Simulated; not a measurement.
**MgNaH (singlet): the correlation ladder at scale of all distances = 1.000, cc-pVTZ**

How much of the correlation energy of MgNaH (singlet) does each wave-function method recover here?

The runs use an electronic-structure code, Gaussian basis; cc-pVTZ, core rule «outside noble gas», up to 10 orbitals frozen.

Plan: UHF; CCSD(T) on RHF; BCCD(T) on RHF; CCSDT(Q) on RHF; Full CI.

29 further runs of the same task are left out: 16 for a known fault of the program, 12 that didn't finish, 1 set aside as unsound or not needed.

## 1. The system

The geometry derives from a PBE0/def2-TZVP stationary point (not a proven minimum). All distances are scaled together.

3 atoms, charge 0, spin multiplicity 1.

Atoms are counted from 1 here; the program's logs count them from 0.

Bond lengths: Na1–Mg2 3.016 Å, Mg2–H3 1.747 Å. Angles: Na1–Mg2–H3 180.0°.

In the tables R marks a restricted determinant and U an unrestricted one; energies count from the table's Hartree-Fock row.

## 2. UHF

Contents of in.yaml:

```yaml
crystal:
  periodic: [false, false, false]
  atoms:
    - {symbol: Na, position_ang: [0.000000, 0.000000, 2.593200]}
    - {symbol: Mg, position_ang: [0.000000, 0.000000, -0.422900]}
    - {symbol: H, position_ang: [0.000000, 0.000000, -2.170300]}
basis:
  gaussian: {orbitals: cc-pVTZ}
magnetization: {spin_polarized: true, initial_magnetization: 0}
hamiltonian: {xc: hf}
output: {orbitals: {seedname: orbitals}}
```

Command:

```
$ dft run in.yaml --threads 1 --pin off --events-out ev --progress --plain --max-ram 2393MiB
```

The program printed:

```text
Functional definition: HF
  name "HF"
  cite "Fock, Z. Phys. 61, 126 (1930) doi:10.1007/BF01340294"
  parent pbe
  exchange = exact_x
  correlation = 0
732 factors; their error is unknown
mean field evaluation 1: about -9850.2744 eV, gradient 5.3e0 eV
mean field evaluation 2: about -9850.7595 eV, gradient 1.5e0 eV
mean field evaluation 4: about -9850.8159 eV, gradient 3.5e-2 eV
mean field evaluation 8: about -9851.3579 eV, gradient 6.9e-4 eV
mean field evaluation 16: about -9850.8346 eV, gradient 2.7e0 eV
mean field evaluation 32: about -9851.3406 eV, gradient 2.3e-1 eV
mean field evaluation 64: about -9841.8813 eV, gradient 8.6e0 eV
mean field -9851.35791582 eV, -362.0307259162 hartree, gradient 1.4e-6 eV, S^2 0.000000; 0 other end points of the search recorded, 0 dependent functions left out
reference -9851.35791582 eV, -362.0307259162 hartree; 12, 12 occupied and 70, 70 virtual orbitals, 732 factors
Total energy: -9851.35791582 eV, -362.0307259162 hartree
```

It took 1.6 s on 1 thread of Arm Neoverse V2, shared host.

From the report: ⟨S²⟩ of the determinant 0.000 (pure singlet: 0.00).

The unrestricted search falls back on the restricted solution.

## 3. CCSD(T) on RHF

Edit in.yaml of step 2 so:

```diff
@@ -8,4 +8,4 @@
   gaussian: {orbitals: cc-pVTZ}
-magnetization: {spin_polarized: true, initial_magnetization: 0}
-hamiltonian: {xc: hf}
-output: {orbitals: {seedname: orbitals}}
+magnetization: {spin_polarized: false}
+correlation: {method: ccsd_t, electrons: outside_noble_gas}
+output: {forces: true}
```

The command is unchanged.

The program printed (excerpt; [...] marks lines left out):

```text
Functional definition: HF
  name "HF"
  cite "Fock, Z. Phys. 61, 126 (1930) doi:10.1007/BF01340294"
  parent pbe
[...]
466 factors; integrals over basis functions are off by at most 1.0e-3 eV
[...]
mean field -9851.35889005 eV, -362.0307617185 hartree, gradient 5.8e-6 eV, S^2 0.000000; 0 other end points of the search recorded, 0 dependent functions left out
10 core orbitals not correlated: weight in the atoms' cores, before any rotation towards them, 1.000 or more for the frozen orbitals, at most 0.000 for the correlated occupied ones
reference -9851.35889005 eV, -362.0307617185 hartree; 2, 2 occupied and 70, 70 virtual orbitals, 466 factors
second order -1.44709069 eV of doubles, -0.00000000 eV of singles
cycle   1  -1.73421869 eV  change   -2.9e-1 eV  update   6.7e-2
[...]
cycle  12  -1.91884096 eV  change   -2.9e-7 eV  update   2.3e-6
perturbative correction -0.02643758 eV, -0.0009715631 hartree
[...]
Total energy: -9853.30416859 eV, -362.1022493862 hartree
Atom 0 at     0.000000     0.000000     2.593200 Å, force    -0.000000    -0.000000     0.068340 eV/Å
Atom 1 at     0.000000     0.000000    -0.422900 Å, force     0.000000     0.000000    -0.033523 eV/Å
Atom 2 at     0.000000     0.000000    -2.170300 Å, force    -0.000000     0.000000    -0.034818 eV/Å
Dipole moment:     0.000000     0.000000     1.379084 e Å
```

It took 2.9 s on 1 thread of Arm Neoverse V2, shared host.

From the report: correlation -1.9453 eV; T1 0.013; largest double amplitude 0.05.

## 4. BCCD(T) on RHF

Edit in.yaml of step 3 so:

```diff
@@ -9,3 +9,2 @@
 magnetization: {spin_polarized: false}
-correlation: {method: ccsd_t, electrons: outside_noble_gas}
-output: {forces: true}
+correlation: {method: bccd_t, electrons: outside_noble_gas}
```

Same command.

The program printed (excerpt; [...] marks lines left out):

```text
Functional definition: HF
  name "HF"
  cite "Fock, Z. Phys. 61, 126 (1930) doi:10.1007/BF01340294"
  parent pbe
[...]
466 factors; integrals over basis functions are off by at most 1.0e-3 eV
[...]
mean field -9851.35889005 eV, -362.0307617185 hartree, gradient 5.8e-6 eV, S^2 0.000000; 0 other end points of the search recorded, 0 dependent functions left out
10 core orbitals not correlated: weight in the atoms' cores, before any rotation towards them, 1.000 or more for the frozen orbitals, at most 0.000 for the correlated occupied ones
reference -9851.35889005 eV, -362.0307617185 hartree; 2, 2 occupied and 70, 70 virtual orbitals, 466 factors
second order -1.44709069 eV of doubles, -0.00000000 eV of singles
cycle   1  -1.73606664 eV  change   -2.9e-1 eV  update   6.7e-2
[...]
cycle  11  -1.91813444 eV  change    4.1e-6 eV  update   5.0e-6
perturbative correction -0.02731098 eV, -0.0010036601 hartree
Total energy: -9853.30433548 eV, -362.1022555192 hartree
```

Wall time 0.9 s (1 thread of Arm Neoverse V2, shared host).

From the report: correlation -1.9454 eV; largest double amplitude 0.05.

## 5. CCSDT(Q) on RHF

Edit in.yaml of step 4 so:

```diff
@@ -9,2 +9,2 @@
 magnetization: {spin_polarized: false}
-correlation: {method: bccd_t, electrons: outside_noble_gas}
+correlation: {method: ccsdt_q, electrons: outside_noble_gas}
```

The command is unchanged.

The program printed (excerpt; [...] marks lines left out):

```text
Functional definition: HF
  name "HF"
  cite "Fock, Z. Phys. 61, 126 (1930) doi:10.1007/BF01340294"
  parent pbe
[...]
912 factors; integrals over basis functions are off by at most 1.5e-7 eV
[...]
mean field -9851.35890124 eV, -362.0307621298 hartree, gradient 6.8e-6 eV, S^2 0.000000; 0 other end points of the search recorded, 0 dependent functions left out
10 core orbitals not correlated: weight in the atoms' cores, before any rotation towards them, 1.000 or more for the frozen orbitals, at most 0.000 for the correlated occupied ones
reference -9851.35890124 eV, -362.0307621298 hartree; 2, 2 occupied and 70, 70 virtual orbitals, 912 factors
second order -1.44710223 eV of doubles, -0.00000000 eV of singles
cycle   1  -1.73419369 eV  change   -2.9e-1 eV  update   6.9e-2
[...]
cycle  16  -1.95294912 eV  change   -5.6e-8 eV  update   2.7e-7
perturbative correction -0.00107527 eV, -0.0000395155 hartree
Total energy: -9853.31292564 eV, -362.1025712018 hartree
```

Wall time 10 s (1 thread of Arm Neoverse V2, shared host); peak memory 0.29 GiB.

From the report: correlation -1.9540 eV; T1 0.013; largest double amplitude 0.05.

## 6. Full CI

Edit in.yaml of step 5 so:

```diff
@@ -8,3 +8,2 @@
   gaussian: {orbitals: cc-pVTZ}
-magnetization: {spin_polarized: false}
-correlation: {method: ccsdt_q, electrons: outside_noble_gas}
+correlation: {method: fci, electrons: outside_noble_gas}
```

The command is unchanged.

The program printed:

```text
Functional definition: HF
  name "HF"
  cite "Fock, Z. Phys. 61, 126 (1930) doi:10.1007/BF01340294"
  parent pbe
  exchange = exact_x
  correlation = 0
912 factors; integrals over basis functions are off by at most 1.5e-7 eV
mean field evaluation 1: about -9850.7956 eV, gradient 7.5e0 eV
mean field evaluation 2: about -9850.8121 eV, gradient 7.5e0 eV
mean field evaluation 4: about -9851.3556 eV, gradient 5.3e-1 eV
mean field evaluation 8: about -9851.3589 eV, gradient 3.2e-4 eV
mean field -9851.35890124 eV, -362.0307621298 hartree, gradient 6.8e-6 eV, S^2 0.000000; 0 other end points of the search recorded, 0 dependent functions left out
10 core orbitals not correlated: weight in the atoms' cores, before any rotation towards them, 1.000 or more for the frozen orbitals, at most 0.000 for the correlated occupied ones
reference -9851.35890124 eV, -362.0307621298 hartree; 2, 2 occupied and 70, 70 virtual orbitals, 912 factors
state -9853.31316917 eV, -362.1025801515 hartree
Total energy: -9853.31316917 eV, -362.1025801515 hartree
```

It took 17 s on 1 thread of Arm Neoverse V2, shared host; peak memory 0.38 GiB.

From the report: 1,665,232 determinants, symmetry A1.

## 7. How many determinants matter

Natural occupations of the FCI state about the gap (report; correlated orbitals 1 to 10): 1.941, 1.861, 0.046, 0.046, 0.039, 0.022, 0.010, 0.010, 0.009, 0.007. The count of effectively unpaired electrons, Σ n²(2 − n)², is 0.11; a single determinant of this spin has 0.

## 8. All levels against the top one

The yardstick is full CI for this spin, exact in this basis with these frozen cores. Rows without a time come out of other runs: HF, MP2 and CCSD of CCSD(T), CCSDT of CCSDT(Q). The times of RCCSD(T) include forces.

Differences are taken before rounding.

```csv
method,energy from the lowest RHF (meV),from FCI (meV),time
RHF,0.0,+1954.3,
RMP2,-1447.1,+507.2,
RCCSD,-1918.8,+35.4,
RCCSD(T),-1945.3,+9.0,2.9 s
BCCD(T),-1945.4,+8.8,0.9 s
RCCSDT,-1953.0,+1.3,
RCCSDT(Q),-1954.0,+0.2,10 s
FCI,-1954.3,0,17 s
```

## 9. Outcome

| quantity | value |
| --- | --- |
| FCI from the RHF energy | -1.9543 eV |
| RMP2 from FCI | +507.2 meV |
| RCCSD from FCI | +35.4 meV |
| RCCSD(T) from FCI | +9.0 meV |
| RCCSDT(Q) from FCI | +0.2 meV |
| levels within 1 kcal/mol (43 meV) | RCCSD, RCCSD(T), BCCD(T), RCCSDT, RCCSDT(Q) |
| T1 diagnostic | 0.013 |
| effectively unpaired electrons | 0.11 |

**Reading.** RCCSD(T) misses by +9.0 meV, 0.5 % of the correlation energy. One determinant dominates. These misses are within one basis, not against nature.
